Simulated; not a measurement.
Diatomic CCl, multiplicity 2 (the spin of the measured ground state).

The constants come from a fifth-degree fit in 1/R (seven points, main isotopes). Runs in def2 and cc sets follow the lowest solution found near the PBE0 minimum.

Correlated levels freeze the cores. CBS(a, b) extrapolates the correlation energy as X⁻³ and adds the Hartree–Fock energy of set b.

Codes used: the program. Values without a source in brackets are computed.

Quantity: ω_e, from seven points a level.

Costs are ratios of core time to PBE/def2-TZVPP (roughly 6 s), for whole runs (searches for the state included, and forces where a run took them) on one shared machine, so rough; each error counts from the measured 876.9 cm⁻¹ [Irikura, J. Phys. Chem. Ref. Data 36, 389 (2007)].

```
level                                          basis functions  cost  error (cm⁻¹)
---------------------------------------------  ---------------  ----  ------------
PBE/def2-TZVPP                                              73    ×1           -20
B3LYP/def2-TZVPP                                            73    ×1           -23
PBE0/def2-TZVPP                                             73    ×1            15
CAM-B3LYP/def2-TZVPP                                        73    ×1            12
B2PLYP/def2-TZVPP                                           73    ×2            -6
wB97X-V/def2-TZVPP                                          73    ×3            26
CCSD(T)/def2-TZVPP                                          73    ×4            -4
CCSD(T)/aug-cc-pV(T+d)Z                                    101   ×10           -11
CCSD(T)/def2-QZVPP                                         127   ×20             0
CCSD(T)/CBS(def2-TZVPP, def2-QZVPP)                          -   ×30             2
CCSD(T)/aug-cc-pV(Q+d)Z                                    169   ×50            -2
CCSD(T)/CBS(aug-cc-pV(T+d)Z, aug-cc-pV(Q+d)Z)                -   ×60             2
```

The cheapest listed level whose error stays within 9 cm⁻¹: B2PLYP/def2-TZVPP (-6 cm⁻¹, cost ×2).

What the step from CCSD(T)/aug-cc-pV(T+d)Z to CCSD(T)/aug-cc-pV(Q+d)Z costs and buys: 101 to 169 functions, cost ×4 (rough); the error goes from -11 to -2 cm⁻¹.
